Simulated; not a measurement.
# CHN (singlet): one geometry, many settings at distance N1–H3 = 1.188 Å

What do other methods and options give for CHN (singlet) at this geometry, and how long do they take?

Method: the settings change from run to run; program: unnamed code, Gaussian basis.

22 further runs of the same task are left out: 1 for a mislabelled method, 12 that didn't finish, 9 set aside as unsound or not needed.

## (1) The system

The geometry derives from a PBE0/def2-TZVP stationary point (not a proven minimum). One bond is set to the value named and the two fragments are kept rigid.

3 atoms, charge 0, spin multiplicity 1.

Atoms are counted from 1 here; the program's logs count them from 0.

Bond lengths: N1–C2 1.163 Å, N1–H3 1.188 Å. Angles: C2–N1–H3 180.0°.

## (2) BCCD(T) on UHF/6-31G

in.yaml reads:

```yaml
crystal:
  periodic: [false, false, false]
  atoms:
    - {symbol: N, position_ang: [0.000000, 0.000000, -0.008177]}
    - {symbol: C, position_ang: [0.000000, 0.000000, -1.171645]}
    - {symbol: H, position_ang: [0.000000, 0.000000, 1.179823]}
basis:
  gaussian: {orbitals: 6-31G, point_charges: [{charge: -0.50, position_ang: [4.336, 0.758, 0.477]}]}
magnetization: {spin_polarized: true, initial_magnetization: 0}
correlation: {method: bccd_t, electrons: outside_noble_gas, diis_vectors: 12}
```

Run with:

```bash
$ dft run in.yaml --threads 1 --pin off --events-out ev --progress --plain --max-ram 2393MiB
```

The log of the run:

```text
Functional definition: HF
  name "HF"
  cite "Fock, Z. Phys. 61, 126 (1930) doi:10.1007/BF01340294"
  parent pbe
  exchange = exact_x
  correlation = 0
291 factors; integrals over basis functions are off by at most 1.9e-4 eV
mean field evaluation 1: about -2524.1823 eV, gradient 1.1e1 eV
mean field evaluation 2: about -2524.1907 eV, gradient 1.1e1 eV
mean field evaluation 4: about -2524.7972 eV, gradient 2.1e0 eV
mean field evaluation 8: about -2524.8203 eV, gradient 1.1e-2 eV
mean field evaluation 16: about -2524.8107 eV, gradient 3.6e-1 eV
mean field -2524.82029403 eV, -92.7854344210 hartree, gradient 1.7e-6 eV, S^2 0.000000; 0 other end points of the search recorded, 0 dependent functions left out
2 core orbitals not correlated: weight in the atoms' cores, before any rotation towards them, 1.000 or more for the frozen orbitals, at most 0.000 for the correlated occupied ones
reference -2524.82029403 eV, -92.7854344210 hartree; 5, 5 occupied and 13, 13 virtual orbitals, 291 factors
second order -5.37865037 eV of doubles, -0.00000000 eV of singles
cycle   1  -5.22482009 eV  change    1.5e-1 eV  update   9.2e-2
cycle   2  -5.46641557 eV  change   -2.4e-1 eV  update   3.6e-2
cycle   3  -5.55489677 eV  change   -8.8e-2 eV  update   1.8e-2
cycle   4  -5.56553391 eV  change   -1.1e-2 eV  update   6.4e-3
cycle   5  -5.56601924 eV  change   -4.9e-4 eV  update   2.5e-3
cycle   6  -5.56519346 eV  change    8.3e-4 eV  update   8.2e-4
cycle   7  -5.56460276 eV  change    5.9e-4 eV  update   3.2e-4
cycle   8  -5.56454069 eV  change    6.2e-5 eV  update   1.1e-4
cycle   9  -5.56453201 eV  change    8.7e-6 eV  update   2.8e-5
cycle  10  -5.56452626 eV  change    5.8e-6 eV  update   6.8e-6
perturbative correction -0.25652812 eV, -0.0094272345 hartree
Total energy: -2530.64134841 eV, -92.9993542237 hartree
```

Wall time 0.27 s (1 thread of Arm Neoverse V1, shared host).

From the report: ⟨S²⟩ of the determinant 0.000 (pure singlet: 0.00); correlation -5.8211 eV; largest double amplitude 0.09.

## (3) HF/def2-SVPD

in.yaml reads:

```yaml
crystal:
  periodic: [false, false, false]
  atoms:
    - {symbol: N, position_ang: [0.000000, 0.000000, -0.008177]}
    - {symbol: C, position_ang: [0.000000, 0.000000, -1.171645]}
    - {symbol: H, position_ang: [0.000000, 0.000000, 1.179823]}
basis:
  gaussian: {orbitals: def2-SVPD}
magnetization: {spin_polarized: false}
hamiltonian: {xc: hf}
output: {orbitals: {seedname: orbitals}}
```

Same command.

The log of the run:

```text
Functional definition: HF
  name "HF"
  cite "Fock, Z. Phys. 61, 126 (1930) doi:10.1007/BF01340294"
  parent pbe
  exchange = exact_x
  correlation = 0
515 factors; their error is unknown
mean field evaluation 1: about -2523.2852 eV, gradient 1.7e1 eV
mean field evaluation 2: about -2523.9784 eV, gradient 7.0e0 eV
mean field evaluation 4: about -2524.1058 eV, gradient 7.7e-1 eV
mean field evaluation 8: about -2524.1651 eV, gradient 2.5e-1 eV
mean field -2524.16517855 eV, -92.7613593711 hartree, gradient 8.5e-5 eV, S^2 0.000000; 0 other end points of the search recorded, 0 dependent functions left out
reference -2524.16517855 eV, -92.7613593711 hartree; 7, 7 occupied and 41, 41 virtual orbitals, 515 factors
Total energy: -2524.16517855 eV, -92.7613593711 hartree
```

Run time: 0.12 s. Hardware: 1 thread of Arm Neoverse V1, shared host.

## (4) MRCISD+Q(4,2)/6-31G

in.yaml reads:

```yaml
crystal:
  periodic: [false, false, false]
  atoms:
    - {symbol: N, position_ang: [0.000000, 0.000000, -0.008177]}
    - {symbol: C, position_ang: [0.000000, 0.000000, -1.171645]}
    - {symbol: H, position_ang: [0.000000, 0.000000, 1.179823]}
basis:
  gaussian: {orbitals: 6-31G, fitting: {mean_field: def2-universal-jkfit}}
correlation: {method: fic_mrcisd_q, electrons: valence, active_space: {window: {electrons: 4, orbitals: 2}}}
accuracy: high
scf: {lower_state_search: off}
```

Same command.

The log of the run, shortened:

```text
Functional definition: HF
  name "HF"
  cite "Fock, Z. Phys. 61, 126 (1930) doi:10.1007/BF01340294"
  parent pbe
[...]
170 factors; integrals over basis functions are off by at most 4.9e-2 eV
[...]
mean field -2524.79946365 eV, -92.7846689185 hartree, gradient 2.0e-8 eV, S^2 0.000000; 0 other end points of the search recorded, 0 dependent functions left out
reference -2524.79946365 eV, -92.7846689185 hartree; 7, 7 occupied and 13, 13 virtual orbitals, 170 factors
state -2524.79946365 eV, -92.7846689185 hartree
contracted CI cycle   1: correlation 0.00000000 eV, 0.0000000000 hartree, residual 1.96e1 eV
contracted CI cycle   2: correlation -4.82398356 eV, -0.1772781260 hartree, residual 3.98e0 eV
contracted CI cycle   3: correlation -5.15369005 eV, -0.1893946162 hartree, residual 1.39e0 eV
contracted CI cycle   4: correlation -5.19137420 eV, -0.1907794829 hartree, residual 4.81e-1 eV
[...]
contracted CI cycle  10: correlation -5.19659212 eV, -0.1909712379 hartree, residual 5.70e-4 eV
contracted CI cycle  11: correlation -5.19659212 eV, -0.1909712382 hartree, residual 1.81e-4 eV
contracted CI cycle  12: correlation -5.19659212 eV, -0.1909712382 hartree, residual 5.62e-5 eV
contracted CI cycle  13: correlation -5.19659212 eV, -0.1909712382 hartree, residual 1.46e-5 eV
contracted CI cycle  14: correlation -5.19659212 eV, -0.1909712382 hartree, residual 4.71e-6 eV
contracted CI cycle  15: correlation -5.19659212 eV, -0.1909712382 hartree, residual 1.74e-6 eV
contracted CI cycle  16: correlation -5.19659212 eV, -0.1909712382 hartree, residual 5.37e-7 eV
state -2524.79946365 eV, -92.7846689185 hartree; corrected -2530.47277342 eV, -92.9931592070 hartree
WARN: 2 active orbitals are nearly empty or full. The corrections depend on them more than the energy does, and are more stable in an active space without them
Total energy: -2530.47277342 eV, -92.9931592070 hartree
Checks for a lower state left out: stability, starts, cluster_reference, orbital_swaps, neighbouring_geometries, increment
```

It took 0.27 s on 1 thread of Arm Neoverse V1, shared host.

From the report: 1 determinant; active occupations 2.00, 2.00. The report marks this result as in doubt.

## (5) CCSD(T)/def2-SVPD

in.yaml reads:

```yaml
crystal:
  periodic: [false, false, false]
  atoms:
    - {symbol: N, position_ang: [0.000000, 0.000000, -0.008177]}
    - {symbol: C, position_ang: [0.000000, 0.000000, -1.171645]}
    - {symbol: H, position_ang: [0.000000, 0.000000, 1.179823]}
basis:
  gaussian: {orbitals: def2-SVPD}
magnetization: {spin_polarized: true, initial_magnetization: 0}
hamiltonian: {xc: {name: B3LYP}}
correlation: {method: ccsd_t, electrons: valence, diis_vectors: 12}
```

Same command.

The log of the run, shortened:

```text
Functional definition: B3LYP
  name "B3LYP"
  cite "Stephens, Devlin, Chabalowski & Frisch, J. Phys. Chem. 98, 11623 (1994) doi:10.1021/j100096a001"
  cite "Becke, Phys. Rev. A 38, 3098 (1988) doi:10.1103/PhysRevA.38.3098"
  cite "Lee, Yang & Parr, Phys. Rev. B 37, 785 (1988) doi:10.1103/PhysRevB.37.785"
  cite "Vosko, Wilk & Nusair, Can. J. Phys. 58, 1200 (1980) doi:10.1139/p80-159"
[...]
479 factors; integrals over basis functions are off by at most 1.2e-3 eV
[...]
mean field -2539.22660933 eV, -93.3148567432 hartree, gradient 4.2e-6 eV, S^2 0.000000; 0 other end points of the search recorded, 0 dependent functions left out
2 core orbitals not correlated: weight in the atoms' cores, before any rotation towards them, 1.000 or more for the frozen orbitals, at most 0.000 for the correlated occupied ones
reference -2523.85480803 eV, -92.7499534649 hartree; 5, 5 occupied and 41, 41 virtual orbitals, 479 factors
second order -8.25576066 eV of doubles, -0.24149553 eV of singles
cycle   1  -8.08404747 eV  change    4.0e-1 eV  update   8.8e-2
[...]
cycle  11  -8.45949219 eV  change   -1.9e-6 eV  update   2.0e-6
perturbative correction -0.40999278 eV, -0.0150669566 hartree
Total energy: -2532.72429299 eV, -93.0759010253 hartree
```

Wall time 1.8 s (1 thread of Arm Neoverse V1, shared host).

From the report: ⟨S²⟩ of the determinant 0.000 (pure singlet: 0.00); correlation -8.8695 eV; T1 0.008; largest double amplitude 0.05. The orbitals are Kohn-Sham ones, so correlation energy and T1 don't compare with those on Hartree-Fock orbitals.

## (6) CCSDT(Q)/B/6-31G

in.yaml reads:

```yaml
crystal:
  periodic: [false, false, false]
  atoms:
    - {symbol: N, position_ang: [0.000000, 0.000000, -0.008177]}
    - {symbol: C, position_ang: [0.000000, 0.000000, -1.171645]}
    - {symbol: H, position_ang: [0.000000, 0.000000, 1.179823]}
basis:
  gaussian: {orbitals: 6-31G}
magnetization: {spin_polarized: true, initial_magnetization: 0}
hamiltonian: {xc: {name: PBE}}
correlation: {method: ccsdt_q_b, electrons: outside_noble_gas, diis_vectors: 2}
output: {forces: true}
```

Same command.

The log of the run, shortened:

```text
Functional definition: PBE
  name "PBE"
  cite "Perdew, Burke & Ernzerhof, Phys. Rev. Lett. 77, 3865 (1996) doi:10.1103/PhysRevLett.77.3865"
  parent pbe
[...]
453 factors; integrals over basis functions are off by at most 3.6e-8 eV
[...]
mean field -2536.99112362 eV, -93.2327041588 hartree, gradient 1.9e-6 eV, S^2 0.000000; 0 other end points of the search recorded, 0 dependent functions left out
2 core orbitals not correlated: weight in the atoms' cores, before any rotation towards them, 1.000 or more for the frozen orbitals, at most 0.000 for the correlated occupied ones
reference -2524.41049686 eV, -92.7703746526 hartree; 5, 5 occupied and 13, 13 virtual orbitals, 453 factors
second order -5.81175264 eV of doubles, -0.28125950 eV of singles
cycle   1  -5.52870255 eV  change    5.5e-1 eV  update   1.1e-1
[...]
cycle  17  -6.16829011 eV  change    1.3e-7 eV  update   4.7e-7
perturbative correction -0.02498291 eV, -0.0009181048 hartree
[...]
Total energy: -2530.60376987 eV, -92.9979732380 hartree
Atom 0 at     0.000000     0.000000    -0.008177 Å, force    -0.000000    -0.000000     9.682167 eV/Å
Atom 1 at     0.000000     0.000000    -1.171645 Å, force     0.000000     0.000000    -4.631573 eV/Å
Atom 2 at     0.000000     0.000000     1.179823 Å, force     0.000000     0.000000    -5.050594 eV/Å
Dipole moment:     0.000000    -0.000000     0.709957 e Å
```

Run time: 14 s. Hardware: 1 thread of Arm Neoverse V1, shared host.

From the report: ⟨S²⟩ of the determinant 0.000 (pure singlet: 0.00); correlation -6.1933 eV; T1 0.014; largest double amplitude 0.09. The orbitals are Kohn-Sham ones, so correlation energy and T1 don't compare with those on Hartree-Fock orbitals.

## (7) BCCD(T) on UHF/6-31G

in.yaml, as its differences from that of step 6:

```diff
@@ -9,4 +9,4 @@
 magnetization: {spin_polarized: true, initial_magnetization: 0}
-hamiltonian: {xc: {name: PBE}}
-correlation: {method: ccsdt_q_b, electrons: outside_noble_gas, diis_vectors: 2}
+correlation: {method: bccd_t, electrons: valence}
+scf: {lower_state_search: full}
 output: {forces: true}
```

The command is unchanged.

The log of the run, shortened:

```text
Functional definition: HF
  name "HF"
  cite "Fock, Z. Phys. 61, 126 (1930) doi:10.1007/BF01340294"
  parent pbe
[...]
291 factors; integrals over basis functions are off by at most 1.9e-4 eV
[...]
mean field -2524.79998819 eV, -92.7846881953 hartree, gradient 1.6e-6 eV, S^2 0.000000; 0 other end points of the search recorded, 0 dependent functions left out
2 core orbitals not correlated: weight in the atoms' cores, before any rotation towards them, 1.000 or more for the frozen orbitals, at most 0.000 for the correlated occupied ones
reference -2524.79998819 eV, -92.7846881953 hartree; 5, 5 occupied and 13, 13 virtual orbitals, 291 factors
second order -5.36543663 eV of doubles, -0.00000000 eV of singles
cycle   1  -5.21601801 eV  change    1.5e-1 eV  update   9.1e-2
[...]
cycle  12  -5.55469592 eV  change    1.1e-6 eV  update   4.1e-7
perturbative correction -0.25646168 eV, -0.0094247929 hartree
[...]
Total energy: -2530.61114580 eV, -92.9982442982 hartree
Atom 0 at     0.000000     0.000000    -0.008177 Å, force    -0.000000    -0.000000     9.648013 eV/Å
Atom 1 at     0.000000     0.000000    -1.171645 Å, force    -0.000000     0.000000    -4.576159 eV/Å
Atom 2 at     0.000000     0.000000     1.179823 Å, force     0.000000    -0.000000    -5.071853 eV/Å
Dipole moment:    -0.000000    -0.000000     0.708479 e Å
```

Run time: 0.69 s. Hardware: 1 thread of Arm Neoverse V1, shared host.

From the report: ⟨S²⟩ of the determinant 0.000 (pure singlet: 0.00); correlation -5.8112 eV; largest double amplitude 0.09.

## (8) CCSD(T)/6-31G

in.yaml reads:

```yaml
crystal:
  periodic: [false, false, false]
  atoms:
    - {symbol: N, position_ang: [0.000000, 0.000000, -0.008177]}
    - {symbol: C, position_ang: [0.000000, 0.000000, -1.171645]}
    - {symbol: H, position_ang: [0.000000, 0.000000, 1.179823]}
basis:
  gaussian: {orbitals: 6-31G}
magnetization: {spin_polarized: false}
hamiltonian: {xc: {name: B3LYP}}
correlation: {method: ccsd_t, electrons: all}
scf: {lower_state_search: off}
output: {forces: true}
```

Same command.

The log of the run, shortened:

```text
Functional definition: B3LYP
  name "B3LYP"
  cite "Stephens, Devlin, Chabalowski & Frisch, J. Phys. Chem. 98, 11623 (1994) doi:10.1021/j100096a001"
  cite "Becke, Phys. Rev. A 38, 3098 (1988) doi:10.1103/PhysRevA.38.3098"
  cite "Lee, Yang & Parr, Phys. Rev. B 37, 785 (1988) doi:10.1103/PhysRevB.37.785"
  cite "Vosko, Wilk & Nusair, Can. J. Phys. 58, 1200 (1980) doi:10.1139/p80-159"
[...]
291 factors; integrals over basis functions are off by at most 1.9e-4 eV
[...]
mean field -2540.04869242 eV, -93.3450677396 hartree, gradient 3.0e-6 eV, S^2 0.000000; 0 other end points of the search recorded, 0 dependent functions left out
reference -2524.54352198 eV, -92.7752632358 hartree; 7, 7 occupied and 13, 13 virtual orbitals, 291 factors
second order -5.77650069 eV of doubles, -0.22123953 eV of singles
cycle   1  -5.51183550 eV  change    4.7e-1 eV  update   9.5e-2
[...]
cycle  10  -5.86740026 eV  change    5.5e-7 eV  update   3.7e-6
perturbative correction -0.26033029 eV, -0.0095669616 hartree
[...]
Total energy: -2530.67125253 eV, -93.0004531800 hartree
Atom 0 at     0.000000     0.000000    -0.008177 Å, force    -0.000000     0.000000     9.639174 eV/Å
Atom 1 at     0.000000     0.000000    -1.171645 Å, force    -0.000000     0.000000    -4.563735 eV/Å
Atom 2 at     0.000000     0.000000     1.179823 Å, force     0.000000     0.000000    -5.075439 eV/Å
Dipole moment:     0.000000    -0.000000     0.708931 e Å
Checks for a lower state left out: starts, cluster_reference, orbital_swaps, neighbouring_geometries, increment
```

It took 0.72 s on 1 thread of Arm Neoverse V1, shared host.

From the report: correlation -6.1277 eV; T1 0.008; largest double amplitude 0.09. The orbitals are Kohn-Sham ones, so correlation energy and T1 don't compare with those on Hartree-Fock orbitals.

## (9) CCSDT(Q)/B on RHF/6-31G

in.yaml, as its differences from that of step 8:

```diff
@@ -9,5 +9,4 @@
 magnetization: {spin_polarized: false}
-hamiltonian: {xc: {name: B3LYP}}
-correlation: {method: ccsd_t, electrons: all}
-scf: {lower_state_search: off}
+correlation: {method: ccsdt_q_b, electrons: valence}
+accuracy: high
 output: {forces: true}
```

The command is unchanged.

The log of the run, shortened:

```text
Functional definition: HF
  name "HF"
  cite "Fock, Z. Phys. 61, 126 (1930) doi:10.1007/BF01340294"
  parent pbe
[...]
462 factors; integrals over basis functions are off by at most 2.6e-9 eV
[...]
mean field -2524.80016609 eV, -92.7846947328 hartree, gradient 1.4e-8 eV, S^2 0.000000; 0 other end points of the search recorded, 0 dependent functions left out
2 core orbitals not correlated: weight in the atoms' cores, before any rotation towards them, 1.000 or more for the frozen orbitals, at most 0.000 for the correlated occupied ones
reference -2524.80016609 eV, -92.7846947328 hartree; 5, 5 occupied and 13, 13 virtual orbitals, 462 factors
second order -5.36546534 eV of doubles, -0.00000000 eV of singles
cycle   1  -5.22580512 eV  change    1.4e-1 eV  update   1.0e-1
[...]
cycle  23  -5.82245105 eV  change  -2.7e-10 eV  update  5.0e-10
perturbative correction -0.01681186 eV, -0.0006178246 hartree
[...]
Total energy: -2530.63942900 eV, -92.9992836869 hartree
Atom 0 at     0.000000     0.000000    -0.008177 Å, force    -0.000000     0.000000     9.661260 eV/Å
Atom 1 at     0.000000     0.000000    -1.171645 Å, force     0.000000    -0.000000    -4.611051 eV/Å
Atom 2 at     0.000000     0.000000     1.179823 Å, force     0.000000    -0.000000    -5.050209 eV/Å
Dipole moment:     0.000000     0.000000     0.709883 e Å
```

Run time: 5.5 s. Hardware: 1 thread of Arm Neoverse V1, shared host.

From the report: correlation -5.8393 eV; T1 0.020; largest double amplitude 0.09.

## (10) CCSDT on RHF/STO-3G

in.yaml, as its differences from that of step 9:

```diff
@@ -7,6 +7,6 @@
 basis:
-  gaussian: {orbitals: 6-31G}
+  gaussian: {orbitals: STO-3G}
 magnetization: {spin_polarized: false}
-correlation: {method: ccsdt_q_b, electrons: valence}
-accuracy: high
+correlation: {method: ccsdt, electrons: outside_noble_gas}
+scf: {omitted_lower_state_checks: [cluster_reference]}
 output: {forces: true}
```

Same command.

The log of the run, shortened:

```text
Functional definition: HF
  name "HF"
  cite "Fock, Z. Phys. 61, 126 (1930) doi:10.1007/BF01340294"
  parent pbe
[...]
167 factors; integrals over basis functions are off by at most 2.7e-8 eV
[...]
mean field -2493.07039420 eV, -91.6186471232 hartree, gradient 6.9e-7 eV, S^2 0.000000; 0 other end points of the search recorded, 0 dependent functions left out
2 core orbitals not correlated: weight in the atoms' cores, before any rotation towards them, 1.000 or more for the frozen orbitals, at most 0.000 for the correlated occupied ones
reference -2493.07039420 eV, -91.6186471232 hartree; 5, 5 occupied and 4, 4 virtual orbitals, 167 factors
second order -3.68776041 eV of doubles, -0.00000000 eV of singles
cycle   1  -3.72472588 eV  change   -3.7e-2 eV  update   1.0e-1
[...]
cycle  12  -4.23277898 eV  change    7.8e-7 eV  update   8.7e-7
[...]
Total energy: -2497.30317318 eV, -91.7741988815 hartree
Atom 0 at     0.000000     0.000000    -0.008177 Å, force    -0.000000    -0.000000    11.793824 eV/Å
Atom 1 at     0.000000     0.000000    -1.171645 Å, force     0.000000    -0.000000    -6.897892 eV/Å
Atom 2 at     0.000000     0.000000     1.179823 Å, force     0.000000    -0.000000    -4.895932 eV/Å
Dipole moment:     0.000000     0.000000     0.616369 e Å
Checks for a lower state left out: cluster_reference
```

Wall time 0.21 s (1 thread of Arm Neoverse V1, shared host).

From the report: correlation -4.2328 eV; T1 0.018; largest double amplitude 0.12.

## (11) All runs side by side

Where basis and cores are those of an earlier FCI/6-31G run (-2530.6412 eV), and the state is the same kind, the miss against it is given. † marks a result that the program doubts.

```
                                       level         correlated  functions  energy (eV)  from FCI (meV)    time
BCCD(T) on UHF/6-31G (beside a point charge)  outside noble gas         20   -2530.6413                  0.27 s
                                HF/def2-SVPD                            48   -2524.1652                  0.12 s
                       MRCISD+Q(4,2)/6-31G †            valence         20   -2530.4728                  0.27 s
       CCSD(T)/def2-SVPD (on B3LYP orbitals)            valence         48   -2532.7243                   1.8 s
          CCSDT(Q)/B/6-31G (on PBE orbitals)  outside noble gas         20   -2530.6038            37.4    14 s
                        BCCD(T) on UHF/6-31G            valence         20   -2530.6111            30.0  0.69 s
           CCSD(T)/6-31G (on B3LYP orbitals)                all         20   -2530.6713                  0.72 s
                     CCSDT(Q)/B on RHF/6-31G            valence         20   -2530.6394             1.7   5.5 s
                         CCSDT on RHF/STO-3G  outside noble gas         11   -2497.3032                  0.21 s
```

## (12) Outcome

| quantity | value |
| --- | --- |
| runs | 9 |
| quickest | HF/def2-SVPD, 0.12 s |
| slowest | CCSDT(Q)/B/6-31G (on PBE orbitals), 14 s |

**Reading.** Total energies in different bases, with other cores or another treatment of relativity can't be set against each other. CCSDT(Q)/B/6-31G (on PBE orbitals) took 117 times as long as HF/def2-SVPD; the jobs differ in more than the method. Among the correlated runs with a miss given, it spans +2 to +37 meV. Cores frozen from Kohn-Sham orbitals shift the total energy.
